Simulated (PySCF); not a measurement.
PySCF input (PW6B95/def2-TZVPD):

```python
from pyscf import gto, scf, dft

mol = gto.M(
    atom='''
    Li   -0.00000000   -0.00000000   -1.52942300
    F     0.00000000    0.00000000    0.50980767
    ''',
    basis='def2-tzvpd',
    charge=1,
    spin=1,
    symmetry='C2v',
    verbose=4,
)

mf = dft.UKS(mol, xc='pw6b95').density_fit(auxbasis='def2-universal-jkfit')
mf.grids.level = 3
mf.conv_tol = 1e-9
mf.max_cycle = 100
mf.max_memory = 1500
mf.kernel()
if not mf.converged:
    mf = mf.newton()
    mf.kernel(mf.make_rdm1())
mf.analyze()
```

Output:

```
PySCF version 2.14.0

[INPUT] verbose = 4
[INPUT] num. atoms = 2
[INPUT] num. electrons = 11
[INPUT] charge = 1
[INPUT] spin (= nelec alpha-beta = 2S) = 1
[INPUT] symmetry C2v subgroup None
[INPUT] Mole.unit = angstrom
[INPUT] Symbol           X                Y                Z      unit          X                Y                Z       unit  Magmom
[INPUT]  1 Li     0.000000000000   0.000000000000  -1.529423000000 AA    0.000000000000   0.000000000000  -2.890190598611 Bohr   0.0
[INPUT]  2 F      0.000000000000   0.000000000000   0.509807670000 AA    0.000000000000   0.000000000000   0.963396872503 Bohr   0.0

nuclear repulsion = 7.00645832030371
point group symmetry = Coov, use subgroup C2v
symmetry origin: [0.00000000e+00 0.00000000e+00 4.72431546e-09]
symmetry axis x: [1. 0. 0.]
symmetry axis y: [0. 1. 0.]
symmetry axis z: [0. 0. 1.]
num. orbitals of irrep A1 = 27
num. orbitals of irrep A2 = 4
num. orbitals of irrep B1 = 13
num. orbitals of irrep B2 = 13
number of shells = 23
number of NR pGTOs = 78
number of NR cGTOs = 57
basis = def2-tzvpd
ecp = {}

******** <class 'pyscf.df.df_jk.DFSymAdaptedUKS'> ********
method = DFSymAdaptedUKS
initial guess = minao
damping factor = 0
level_shift factor = 0
DIIS = <class 'pyscf.scf.diis.CDIIS'>
diis_start_cycle = 1
diis_space = 8
diis_damp = 0
SCF conv_tol = 1e-09
SCF conv_tol_grad = None
SCF max_cycles = 100
direct_scf = False
number electrons alpha = 6  beta = 5
XC library pyscf.dft.libxc version 7.1.2
    S. Lehtola, C. Steigemann, M. J. T. Oliveira, and M. A. L. Marques,  SoftwareX 7, 1–5 (2018)
XC functionals = pw6b95
    Y. Zhao and D. G. Truhlar,  J. Phys. Chem. A 109, 5656 (2005)
radial grids:
    Treutler-Ahlrichs [JCP 102, 346 (1995); DOI:10.1063/1.469408] (M4) radial grids

becke partition: Becke, JCP 88, 2547 (1988); DOI:10.1063/1.454033
pruning grids: <function nwchem_prune>
grids dens level: 3
symmetrized grids: C2v
atomic radii adjust function: <function treutler_atomic_radii_adjust>
small_rho_cutoff = 0
Freeze 0 electrons in irreps []
    11 free electrons in irreps A1 A2 B1 B2
Set gradient conv threshold to 3.16228e-05
tot grids = 27984
[...]
beta  HOMO (B1) = -0.728521409398459  LUMO (B2) = -0.509606073328424
  HOMO = -0.728521409398  LUMO = -0.509606073328  gap/eV = 5.95699
Extra cycle  E= -107.185106069441  delta_E= -2.15e-09  |g|= 8.29e-05  |ddm|= 0.000152
converged SCF energy = -107.185106069441  <S^2> = 0.75166434  2S+1 = 2.0016636
**** SCF Summaries ****
Total Energy =                        -107.185106069441218
Nuclear Repulsion Energy =               7.006458320303706
One-electron Energy =                 -159.826824930313990
Two-electron Energy =                   45.635260540569064
Two-electron Coulomb Energy =           57.840597978330855
DFT Exchange-Correlation Energy =      -12.205337437761791
HOMO-LUMO gap [eV] =                     5.956989715499776
Wave-function symmetry = B2
alpha occupancy for each irrep:     A1   A2   B1   B2
                                     4    0    1    1
beta  occupancy for each irrep:     A1   A2   B1   B2
                                     4    0    1    0
**** MO energy ****
alpha MO #1 (A1 #1), energy= -25.2416626600482 occ= 1
alpha MO #2 (A1 #2), energy= -2.37698468227433 occ= 1
alpha MO #3 (A1 #3), energy= -1.53947084837489 occ= 1
alpha MO #4 (B2 #1), energy= -0.850282613863524 occ= 1
alpha MO #5 (A1 #4), energy= -0.776055583935104 occ= 1
alpha MO #6 (B1 #1), energy= -0.762710538040926 occ= 1
alpha MO #7 (A1 #5), energy= -0.229816957172893 occ= 0
alpha MO #8 (B2 #2), energy= -0.164224801417793 occ= 0
alpha MO #9 (B1 #2), energy= -0.161287617934988 occ= 0
alpha MO #10 (A1 #6), energy= -0.139601660256389 occ= 0
alpha MO #11 (A1 #7), energy= -0.0570351727809366 occ= 0
alpha MO #12 (B2 #3), energy= -0.0567606359224799 occ= 0
alpha MO #13 (B1 #3), energy= -0.0560005450519653 occ= 0
alpha MO #14 (A1 #8), energy= -0.0509548983604372 occ= 0
alpha MO #15 (B2 #4), energy= -0.0283870190404764 occ= 0
alpha MO #16 (B1 #4), energy= -0.0227402535455974 occ= 0
alpha MO #17 (A1 #9), energy= -0.00746097800656496 occ= 0
alpha MO #18 (A1 #10), energy= 0.113072115747968 occ= 0
alpha MO #19 (A1 #11), energy= 0.198924908553449 occ= 0
alpha MO #20 (B2 #5), energy= 0.236009298466953 occ= 0
alpha MO #21 (B1 #5), energy= 0.240642150907361 occ= 0
alpha MO #22 (A2 #1), energy= 0.25350094322603 occ= 0
alpha MO #23 (A1 #12), energy= 0.253961352313695 occ= 0
alpha MO #24 (B2 #6), energy= 0.35824761917044 occ= 0
alpha MO #25 (B1 #6), energy= 0.364871596308137 occ= 0
alpha MO #26 (A1 #13), energy= 0.44490876195438 occ= 0
alpha MO #27 (B2 #7), energy= 0.475905474013358 occ= 0
alpha MO #28 (B1 #7), energy= 0.501990598467343 occ= 0
alpha MO #29 (A1 #14), energy= 0.685019411523768 occ= 0
alpha MO #30 (A1 #15), energy= 0.802587079545191 occ= 0
alpha MO #31 (A1 #16), energy= 1.28684841108561 occ= 0
alpha MO #32 (A1 #17), energy= 1.90631002422421 occ= 0
alpha MO #33 (A2 #2), energy= 1.91193078497242 occ= 0
alpha MO #34 (B2 #8), energy= 1.93091699245189 occ= 0
alpha MO #35 (B1 #8), energy= 1.97680859808667 occ= 0
alpha MO #36 (A1 #18), energy= 2.01447344091092 occ= 0
alpha MO #37 (B2 #9), energy= 2.93757093893463 occ= 0
alpha MO #38 (B1 #9), energy= 3.00305438121465 occ= 0
alpha MO #39 (A1 #19), energy= 3.07284616612129 occ= 0
alpha MO #40 (A1 #20), energy= 3.69940282474408 occ= 0
alpha MO #41 (B2 #10), energy= 5.55113075061875 occ= 0
alpha MO #42 (B1 #10), energy= 5.55146518311102 occ= 0
alpha MO #43 (A1 #21), energy= 5.68079410088238 occ= 0
alpha MO #44 (B2 #11), energy= 6.49330181969978 occ= 0
alpha MO #45 (B1 #11), energy= 6.50599981248483 occ= 0
alpha MO #46 (A1 #22), energy= 6.50601942999943 occ= 0
alpha MO #47 (A2 #3), energy= 6.52984379677656 occ= 0
alpha MO #48 (B2 #12), energy= 6.53044810090045 occ= 0
alpha MO #49 (B1 #12), energy= 6.57679077535736 occ= 0
alpha MO #50 (A1 #23), energy= 6.59061321821246 occ= 0
alpha MO #51 (A1 #24), energy= 8.022371338221 occ= 0
alpha MO #52 (A2 #4), energy= 8.03643115506221 occ= 0
alpha MO #53 (B2 #13), energy= 8.04965934198636 occ= 0
alpha MO #54 (B1 #13), energy= 8.11973207396941 occ= 0
alpha MO #55 (A1 #25), energy= 8.14435016588466 occ= 0
alpha MO #56 (A1 #26), energy= 13.8661667807074 occ= 0
alpha MO #57 (A1 #27), energy= 56.5277474541176 occ= 0
beta  MO #1 (A1 #1), energy= -25.2110501076283 occ= 1
beta  MO #2 (A1 #2), energy= -2.37710417308455 occ= 1
beta  MO #3 (A1 #3), energy= -1.44371234171044 occ= 1
beta  MO #4 (A1 #4), energy= -0.742025177714581 occ= 1
beta  MO #5 (B1 #1), energy= -0.728521409398459 occ= 1
beta  MO #6 (B2 #1), energy= -0.509606073328424 occ= 0
beta  MO #7 (A1 #5), energy= -0.22904027263283 occ= 0
beta  MO #8 (B1 #2), energy= -0.161373340057627 occ= 0
beta  MO #9 (B2 #2), energy= -0.158091240932521 occ= 0
beta  MO #10 (A1 #6), energy= -0.138921446104135 occ= 0
beta  MO #11 (A1 #7), energy= -0.0580704171003023 occ= 0
beta  MO #12 (B2 #3), energy= -0.0563662207413031 occ= 0
beta  MO #13 (B1 #3), energy= -0.0562593358273014 occ= 0
beta  MO #14 (A1 #8), energy= -0.0478700114727433 occ= 0
beta  MO #15 (B1 #4), energy= -0.0214884100028414 occ= 0
beta  MO #16 (B2 #4), energy= -0.0148710064084194 occ= 0
beta  MO #17 (A1 #9), energy= -0.00519117008832355 occ= 0
beta  MO #18 (A1 #10), energy= 0.112598843117503 occ= 0
beta  MO #19 (A1 #11), energy= 0.201213189375601 occ= 0
beta  MO #20 (B2 #5), energy= 0.239779104518351 occ= 0
beta  MO #21 (B1 #5), energy= 0.240520371962797 occ= 0
beta  MO #22 (A2 #1), energy= 0.260126016793565 occ= 0
beta  MO #23 (A1 #12), energy= 0.260461846937019 occ= 0
beta  MO #24 (B2 #6), energy= 0.362961210728974 occ= 0
beta  MO #25 (B1 #6), energy= 0.365266251846184 occ= 0
beta  MO #26 (A1 #13), energy= 0.45005664337998 occ= 0
beta  MO #27 (B1 #7), energy= 0.509608046291898 occ= 0
beta  MO #28 (B2 #7), energy= 0.523644705862695 occ= 0
beta  MO #29 (A1 #14), energy= 0.689381875333119 occ= 0
beta  MO #30 (A1 #15), energy= 0.819086976957472 occ= 0
beta  MO #31 (A1 #16), energy= 1.28831797882354 occ= 0
beta  MO #32 (A2 #2), energy= 1.97065224063299 occ= 0
beta  MO #33 (A1 #17), energy= 1.97314317788462 occ= 0
beta  MO #34 (B1 #8), energy= 1.98634564011534 occ= 0
beta  MO #35 (B2 #8), energy= 1.98946508908272 occ= 0
beta  MO #36 (A1 #18), energy= 2.03427456524415 occ= 0
beta  MO #37 (B1 #9), energy= 3.02570902140414 occ= 0
beta  MO #38 (B2 #9), energy= 3.05557942665599 occ= 0
beta  MO #39 (A1 #19), energy= 3.09514222841969 occ= 0
beta  MO #40 (A1 #20), energy= 3.74787101422049 occ= 0
beta  MO #41 (B2 #10), energy= 5.55115757169136 occ= 0
beta  MO #42 (B1 #10), energy= 5.55146439674173 occ= 0
beta  MO #43 (A1 #21), energy= 5.68115893920338 occ= 0
beta  MO #44 (B2 #11), energy= 6.57808175496227 occ= 0
beta  MO #45 (A2 #3), energy= 6.582233671053 occ= 0
[...]
```
